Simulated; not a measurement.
# Rock-salt BaO, band gap

Reference value: 4.4 eV (measured, temperature not stated, no zero-point or thermal correction; as tabulated in Abedi et al. (2022), arXiv:2211.14644).

```tsv
level (code)	value (eV)	cell (Å³/atom)	difference (eV)
LDA+SOC	1.86 (direct)	21.25	-2.54
PBE	2.04	21.25	-2.36
PBEsol-D3(BJ)	1.73	20.13	-2.67
PBE0-D3(BJ)	3.93	20.57	-0.47
G0W0@HSE06	4.29	21.25	-0.11
```

Once the reference is moved by up to 0.31 eV (a margin picked here for doubts on the reference and the settings, and for temperature and zero-point motion) and values within 0.03 eV count as equal, the nearest can be G0W0@HSE06 (-0.11 eV) or PBE0-D3(BJ) (-0.47 eV). Farthest off among them: PBEsol-D3(BJ) (-2.67 eV). Within 1 eV: PBE0-D3(BJ), G0W0@HSE06.

Density-functional gaps are differences of (generalised) Kohn–Sham levels of a static lattice; semilocal ones lie below quasiparticle gaps as a rule. Measured gaps hold zero-point and thermal shifts unless a correction is named. Spin–orbit coupling is included only where a level's name says +SOC; with heavier elements it mostly lowers gaps and can invert bands.  G0W0@HSE06: GW on a hybrid start was not checked against another program. Values are at the measured cell; PBEsol-D3(BJ) at the level's own relaxed cell; PBE0-D3(BJ) at the level's own relaxed cell. Cutoffs and k meshes differ between the levels. The program's density-functional and Hartree–Fock values are scalar-relativistic unless marked +SOC, with PAW data made under PBE.

Differences are worked out from the printed values.

The program is a quantum-chemistry and plane-wave code.
